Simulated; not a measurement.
# BSO (quartet): one geometry, many settings at a displaced geometry (v2), part 2 of 2

Gaussian basis; the settings change from run to run. The steps go on from the part before.

## Step 6: CCSD on UHF/cc-pVDZ

Input file in.yaml:

```yaml
crystal:
  periodic: [false, false, false]
  atoms:
    - {symbol: B, position_ang: [0.113778, -0.586796, 1.520188]}
    - {symbol: S, position_ang: [-0.051097, 0.418388, 0.081602]}
    - {symbol: O, position_ang: [0.025524, -0.442001, -1.190752]}
basis:
  gaussian: {orbitals: cc-pVDZ}
magnetization: {spin_polarized: true, initial_magnetization: 3}
correlation: {method: ccsd, electrons: outside_noble_gas}
output: {forces: true}
```

The run is started by

```sh
$ dft run in.yaml --threads 1 --pin off --events-out ev --progress --plain --max-ram 2393MiB
```

The program printed:

```text
Functional definition: HF
  name "HF"
  cite "Fock, Z. Phys. 61, 126 (1930) doi:10.1007/BF01340294"
  parent pbe
  exchange = exact_x
  correlation = 0
453 factors; integrals over basis functions are off by at most 1.0e-3 eV
mean field evaluation 1: about -13517.3566 eV, gradient 2.0e1 eV
mean field evaluation 2: about -13517.4376 eV, gradient 2.0e1 eV
mean field evaluation 4: about -13520.2369 eV, gradient 4.4e0 eV
mean field evaluation 8: about -13521.7183 eV, gradient 8.0e-1 eV
mean field evaluation 16: about -13521.7650 eV, gradient 1.3e-4 eV
mean field evaluation 32: about -13521.5929 eV, gradient 9.3e-1 eV
mean field evaluation 64: about -13521.0677 eV, gradient 7.0e-1 eV
mean field evaluation 96: about -13520.3233 eV, gradient 2.8e-3 eV
mean field evaluation 128: about -13514.2658 eV, gradient 1.6e1 eV
mean field evaluation 160: about -13521.0750 eV, gradient 3.9e-2 eV
mean field evaluation 192: about -13518.3199 eV, gradient 3.5e0 eV
mean field evaluation 224: about -13516.7373 eV, gradient 3.8e0 eV
mean field evaluation 256: about -13517.5370 eV, gradient 5.6e0 eV
mean field evaluation 288: about -13519.2088 eV, gradient 3.8e0 eV
mean field evaluation 320: about -13521.0708 eV, gradient 2.8e-1 eV
mean field evaluation 352: about -13516.3202 eV, gradient 6.3e-3 eV
mean field evaluation 384: about -13515.1080 eV, gradient 1.7e1 eV
mean field evaluation 416: about -13521.7589 eV, gradient 4.6e-1 eV
mean field evaluation 448: about -13521.4433 eV, gradient 2.4e0 eV
mean field evaluation 480: about -13520.3233 eV, gradient 6.8e-3 eV
mean field -13521.76504823 eV, -496.9157001410 hartree, gradient 3.3e-6 eV, S^2 3.793834; 9 other end points of the search recorded, 0 dependent functions left out
determinant -13521.76504823 eV, -496.9157001410 hartree, with singles and doubles -13531.29705700 eV, -497.2659950021 hartree
determinant -13521.07511533 eV, -496.8903455743 hartree, with singles and doubles -13530.32257910 eV, -497.2301835997 hartree
determinant -13520.32333903 eV, -496.8627183049 hartree, with singles and doubles -13529.76280296 eV, -497.2096122061 hartree
determinant -13519.35819164 eV, -496.8272497926 hartree, with singles and doubles -13528.37330093 eV, -497.1585489486 hartree
7 core orbitals not correlated: weight in the atoms' cores, before any rotation towards them, 1.000 or more for the frozen orbitals, at most 0.000 for the correlated occupied ones
reference -13521.76504823 eV, -496.9157001410 hartree; 9, 6 occupied and 30, 33 virtual orbitals, 453 factors
second order -8.53716521 eV of doubles, -0.00000000 eV of singles
cycle   1  -9.53446169 eV  change   -2.5e-3 eV  update   4.7e-3
cycle   2  -9.54022858 eV  change   -5.8e-3 eV  update   3.4e-3
cycle   3  -9.54026237 eV  change   -3.4e-5 eV  update   1.9e-3
cycle   4  -9.54273249 eV  change   -2.5e-3 eV  update   9.6e-4
cycle   5  -9.54482854 eV  change   -2.1e-3 eV  update   4.1e-4
cycle   6  -9.54548882 eV  change   -6.6e-4 eV  update   1.7e-4
cycle   7  -9.54550564 eV  change   -1.7e-5 eV  update   9.0e-5
cycle   8  -9.54538145 eV  change    1.2e-4 eV  update   4.8e-5
cycle   9  -9.54536441 eV  change    1.7e-5 eV  update   2.7e-5
cycle  10  -9.54536178 eV  change    2.6e-6 eV  update   1.1e-5
cycle  11  -9.54535844 eV  change    3.3e-6 eV  update   5.2e-6
cycle  12  -9.54535069 eV  change    7.7e-6 eV  update   2.2e-6
cycle  13  -9.54534845 eV  change    2.2e-6 eV  update   8.2e-7
cycle  14  -9.54534823 eV  change    2.2e-7 eV  update   2.9e-7
the calculation of the forces begins
Total energy: -13531.31039646 eV, -497.2664852183 hartree
Atom 0 at     0.113778    -0.586796     1.520188 Å, force     0.062653    -0.384987     0.531802 eV/Å
Atom 1 at    -0.051097     0.418388     0.081602 Å, force    -0.146067     1.315173     0.821362 eV/Å
Atom 2 at     0.025524    -0.442001    -1.190752 Å, force     0.083414    -0.930187    -1.353164 eV/Å
Dipole moment:    -0.016751     0.179013     0.233308 e Å
```

Wall time 28 s (1 thread of Intel Xeon at 2.50GHz, shared host).

From the report: ⟨S²⟩ of the determinant 3.794 (pure quartet: 3.75); correlation -9.5453 eV; T1 0.048; largest double amplitude 0.05.

## Step 7: BCCD(T) on ROHF/cc-pVDZ

in.yaml: that of step 6 with these lines changed.

```diff
@@ -8,4 +8,4 @@
   gaussian: {orbitals: cc-pVDZ}
-magnetization: {spin_polarized: true, initial_magnetization: 3}
-correlation: {method: ccsd, electrons: outside_noble_gas}
+magnetization: {spin_polarized: false, initial_magnetization: 3}
+correlation: {method: bccd_t, electrons: outside_noble_gas, diis_vectors: 2}
 output: {forces: true}
```

Same command.

The program printed:

```text
Functional definition: HF
  name "HF"
  cite "Fock, Z. Phys. 61, 126 (1930) doi:10.1007/BF01340294"
  parent pbe
  exchange = exact_x
  correlation = 0
453 factors; integrals over basis functions are off by at most 1.0e-3 eV
mean field evaluation 1: about -13516.9376 eV, gradient 2.9e1 eV
mean field evaluation 2: about -13517.0111 eV, gradient 3.0e1 eV
mean field evaluation 4: about -13520.1804 eV, gradient 6.6e0 eV
mean field evaluation 8: about -13521.4124 eV, gradient 1.8e0 eV
mean field evaluation 16: about -13521.4673 eV, gradient 1.9e-6 eV
mean field evaluation 32: about -13515.1804 eV, gradient 2.6e1 eV
mean field evaluation 64: about -13521.4672 eV, gradient 9.8e-2 eV
mean field evaluation 96: about -13521.3473 eV, gradient 1.5e0 eV
mean field evaluation 128: about -13519.5856 eV, gradient 4.3e0 eV
mean field evaluation 160: about -13520.8313 eV, gradient 2.1e-1 eV
mean field evaluation 192: about -13519.9260 eV, gradient 3.8e0 eV
mean field evaluation 224: about -13514.5459 eV, gradient 7.3e-3 eV
mean field evaluation 256: about -13512.6557 eV, gradient 1.0e1 eV
mean field evaluation 288: about -13520.3110 eV, gradient 4.7e0 eV
mean field evaluation 320: about -13520.0751 eV, gradient 3.1e-2 eV
mean field evaluation 352: about -13517.1397 eV, gradient 6.5e0 eV
mean field evaluation 384: about -13517.7057 eV, gradient 1.6e1 eV
mean field evaluation 416: about -13515.6875 eV, gradient 3.7e0 eV
mean field evaluation 448: about -13516.6913 eV, gradient 7.9e-4 eV
mean field evaluation 480: about -13521.4673 eV, gradient 1.1e-3 eV
mean field evaluation 512: about -13520.0750 eV, gradient 7.0e-2 eV
mean field evaluation 544: about -13513.3458 eV, gradient 3.4e1 eV
mean field evaluation 576: about -13516.1193 eV, gradient 4.4e-3 eV
mean field evaluation 608: about -13516.8095 eV, gradient 3.6e-2 eV
mean field evaluation 640: about -13519.8283 eV, gradient 8.7e0 eV
mean field evaluation 672: about -13519.9879 eV, gradient 1.8e0 eV
mean field evaluation 704: about -13513.5466 eV, gradient 3.0e1 eV
mean field evaluation 736: about -13515.7886 eV, gradient 4.2e-3 eV
mean field evaluation 768: about -13514.5459 eV, gradient 3.3e-3 eV
mean field evaluation 800: about -13520.0752 eV, gradient 2.9e-4 eV
mean field evaluation 832: about -13520.8324 eV, gradient 8.6e-2 eV
mean field evaluation 864: about -13519.1197 eV, gradient 9.1e-1 eV
mean field evaluation 896: about -13516.8096 eV, gradient 7.0e-4 eV
mean field -13521.46733013 eV, -496.9047592027 hartree, gradient 2.9e-6 eV, S^2 3.750000; 13 other end points of the search recorded, 0 dependent functions left out
mean field evaluation 928: about -13521.7326 eV, gradient 8.6e-1 eV
mean field evaluation 960: about -13520.4459 eV, gradient 9.0e-1 eV
determinant -13521.46733013 eV, -496.9047592027 hartree, with singles and doubles -13531.28745365 eV, -497.2656420854 hartree
determinant -13520.83256580 eV, -496.8814320436 hartree, with singles and doubles -13530.31587130 eV, -497.2299370929 hartree
determinant -13520.07516500 eV, -496.8535980776 hartree, with singles and doubles -13529.75029187 eV, -497.2091524322 hartree
determinant -13519.12843620 eV, -496.8188064360 hartree, with singles and doubles -13528.36655911 eV, -497.1583011910 hartree
7 core orbitals not correlated: weight in the atoms' cores, before any rotation towards them, 1.000 or more for the frozen orbitals, at most 0.000 for the correlated occupied ones
reference -13521.46733013 eV, -496.9047592027 hartree; 9, 6 occupied and 30, 33 virtual orbitals, 453 factors
second order -8.64603248 eV of doubles, -0.16894355 eV of singles
cycle   1  -9.75507804 eV  change    6.5e-2 eV  update   3.5e-2
cycle   2  -9.79924303 eV  change   -4.4e-2 eV  update   1.2e-2
cycle   3  -9.79140280 eV  change    7.8e-3 eV  update   7.5e-3
cycle   4  -9.78034309 eV  change    1.1e-2 eV  update   4.9e-3
cycle   5  -9.78306137 eV  change   -2.7e-3 eV  update   3.0e-3
cycle   6  -9.78004544 eV  change    3.0e-3 eV  update   1.6e-3
cycle   7  -9.78118663 eV  change   -1.1e-3 eV  update   7.5e-4
cycle   8  -9.78107908 eV  change    1.1e-4 eV  update   5.0e-4
cycle   9  -9.78135531 eV  change   -2.8e-4 eV  update   3.4e-4
cycle  10  -9.78144417 eV  change   -8.9e-5 eV  update   2.5e-4
cycle  11  -9.78150805 eV  change   -6.4e-5 eV  update   1.8e-4
cycle  12  -9.78154071 eV  change   -3.3e-5 eV  update   1.3e-4
cycle  13  -9.78157001 eV  change   -2.9e-5 eV  update   9.5e-5
cycle  14  -9.78157742 eV  change   -7.4e-6 eV  update   7.2e-5
cycle  15  -9.78160613 eV  change   -2.9e-5 eV  update   5.6e-5
cycle  16  -9.78161058 eV  change   -4.4e-6 eV  update   4.3e-5
cycle  17  -9.78163879 eV  change   -2.8e-5 eV  update   3.5e-5
cycle  18  -9.78163484 eV  change    4.0e-6 eV  update   2.4e-5
cycle  19  -9.78163976 eV  change   -4.9e-6 eV  update   1.9e-5
cycle  20  -9.78163579 eV  change    4.0e-6 eV  update   1.4e-5
cycle  21  -9.78163530 eV  change    4.9e-7 eV  update   1.0e-5
cycle  22  -9.78162974 eV  change    5.6e-6 eV  update   7.8e-6
cycle  23  -9.78162885 eV  change    8.9e-7 eV  update   5.6e-6
cycle  24  -9.78162680 eV  change    2.1e-6 eV  update   4.4e-6
cycle  25  -9.78162564 eV  change    1.2e-6 eV  update   3.5e-6
cycle  26  -9.78162331 eV  change    2.3e-6 eV  update   2.7e-6
cycle  27  -9.78162370 eV  change   -3.9e-7 eV  update   1.8e-6
cycle  28  -9.78162327 eV  change    4.3e-7 eV  update   1.5e-6
cycle  29  -9.78162343 eV  change   -1.6e-7 eV  update   1.1e-6
cycle  30  -9.78162361 eV  change   -1.9e-7 eV  update   8.0e-7
cycle  31  -9.78162396 eV  change   -3.5e-7 eV  update   5.8e-7
cycle  32  -9.78162415 eV  change   -1.9e-7 eV  update   3.7e-7
cycle  33  -9.78162434 eV  change   -1.9e-7 eV  update   2.7e-7
perturbative correction -0.43539672 eV, -0.0160005345 hartree
the calculation of the forces begins
Total energy: -13531.68435120 eV, -497.2802278016 hartree
Atom 0 at     0.113778    -0.586796     1.520188 Å, force     0.080685    -0.480225     0.761674 eV/Å
Atom 1 at    -0.051097     0.418388     0.081602 Å, force    -0.160085     1.396954     0.680906 eV/Å
Atom 2 at     0.025524    -0.442001    -1.190752 Å, force     0.079399    -0.916729    -1.442580 eV/Å
Dipole moment:    -0.020250     0.198496     0.193654 e Å
```

Wall time 50 s (1 thread of Intel Xeon at 2.50GHz, shared host).

From the report: correlation -10.2170 eV; largest double amplitude 0.05.

## Step 8: The runs in one table

| level | correlated | functions | energy (eV) | time |
| --- | --- | --- | --- | --- |
| CCSD(T)/cc-pVDZ (on PBE orbitals) | valence | 46 | -13531.5863 | 17 s |
| MP2 on UHF/STO-3G (relativity set) | outside noble gas | 19 | -13391.6824 | 3.3 s |
| MRCISD+Q(9,8)/STO-3G | outside noble gas | 19 | -13368.5712 | 17 s |
| CASSCF(7,6)/cc-pVDZ |  | 46 | -13522.3863 | 28 s |
| CCSD on UHF/cc-pVDZ | outside noble gas | 46 | -13531.3104 | 28 s |
| BCCD(T) on ROHF/cc-pVDZ | outside noble gas | 46 | -13531.6844 | 50 s |

## Step 9: Results

What follows sums up all 2 parts.

```
quantity                                      value
    runs                                          6
quickest  MP2 on UHF/STO-3G (relativity set), 3.3 s
 slowest              BCCD(T) on ROHF/cc-pVDZ, 50 s
```

Total energies in different bases, with other cores or another treatment of relativity can't be set against each other. BCCD(T) on ROHF/cc-pVDZ took 15 times as long as MP2 on UHF/STO-3G (relativity set); the jobs differ in more than the method.
